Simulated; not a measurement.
According to DFT-LDA with PAW potentials, HgTe in the zinc blende structure (F-43m) relaxes to a = 6.435 Å. Te has 4 nearest neighbours from 2.79 Å (tetrahedral); Hg has 4 nearest neighbours from 2.79 Å (tetrahedral). Against the elements it lies at -0.12 eV/atom, with no fitted shifts.

Electronic character: no gap, with almost no states at the Fermi level (zero-gap or semimetallic).

The bulk modulus is 47.4 GPa. The relaxed-ion elastic constants in GPa are C11 = 58.7, C12 = 41.8, C44 = 22.5. The elastic constants imply a Debye temperature near 142 K. The highest mode at Γ lies at 14.3 meV.

Measured, for comparison: a (Å) 6.460 [room temperature; as given in R. J. Cava, Huiwen Ji, M. K. Fuccillo et al., Journal of Materials Chemistry C (2013), arXiv:1302.1059] against 6.435; B₀ (GPa) 42.3 [temperature not stated; as given in Cormac Toher, Corey Oses, Jose J. Plata et al., Physical Review Materials (2017), arXiv:1611.05714] against 47.4; K_Hill (GPa) 42.3 [temperature not stated; as given in Cormac Toher, Corey Oses, Jose J. Plata et al., Physical Review Materials (2017), arXiv:1611.05714] against 47.4. The calculation is for a static lattice.

Symmetry was held in the LDA relaxation; of distortions, only those at the zone centre were tested. As this level gives no gap, shear constants depend on the k-mesh and smearing (Fermi–Dirac, 0.1 eV here). The references are the lowest solids computed at this level, not always the standard phases. Scalar-relativistic: spin–orbit coupling is off unless named, which matters more the heavier the elements.

Potentials: the later of the program's two PAW sets.
